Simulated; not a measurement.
**Question.** Au (fcc (Cu type), space group No. 225) is relaxed with the unnamed program at the PBE level (PAW). What lattice parameters of the conventional cell result?

**Answer.** a = 4.157 Å.

Measured, for comparison: a (Å) 4.062 [static lattice; 0 K; as given in Daniel Mejia-Rodriguez, S. B. Trickey, Physical review. B. (2018), arXiv:1807.09216] against 4.157. The calculation is for a static lattice.

Space group Fm-3m (fcc (Cu type)). The PBE relaxation kept the symmetry of its start. Scalar-relativistic: spin–orbit coupling is off unless named, which matters more the heavier the elements.

Potentials: the earlier of the program's two PAW sets.
